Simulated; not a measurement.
# Anti-La2O3-type Mg3Sb2: properties by level of theory

Reference values: lattice constant a 4.562 Å (measured, 299 K, no zero-point or thermal correction; as tabulated in arXiv:1807.00599); lattice parameter c 7.229 Å (measured, 299 K, no zero-point or thermal correction; as tabulated in arXiv:1807.00599); formation enthalpy -0.49 eV/atom (measured, 298 K, not corrected to a static lattice, our sources range from -0.622 to -0.490; as tabulated in Zhang et al. (2018), doi:10.1038/s41524-018-0065-z).

```tsv
level (code)	lattice constant a (Å)	lattice parameter c (Å)	enthalpy of formation (eV/atom)
PBE	4.595	7.274	-0.379
PBEsol	4.550	7.183	-0.382
PBE-D3(BJ)	4.520	7.141	-0.371
```

Differences from the reference values (errors of the level alone only where the reference is corrected to a static lattice):

```tsv
level	lattice constant a (%)	lattice parameter c (%)
PBE	+0.72	+0.62
PBEsol	-0.26	-0.64
PBE-D3(BJ)	-0.92	-1.22
```

Nearest: lattice constant a, not ranked (reference at room or unstated temperature); lattice parameter c, not ranked (reference at room or unstated temperature).

The program's density-functional and Hartree–Fock values are scalar-relativistic unless marked +SOC, with PAW data made under PBE.

Differences are worked out from the printed values.

Static lattice: no zero-point or thermal effects.

The program is a code for electronic structure.
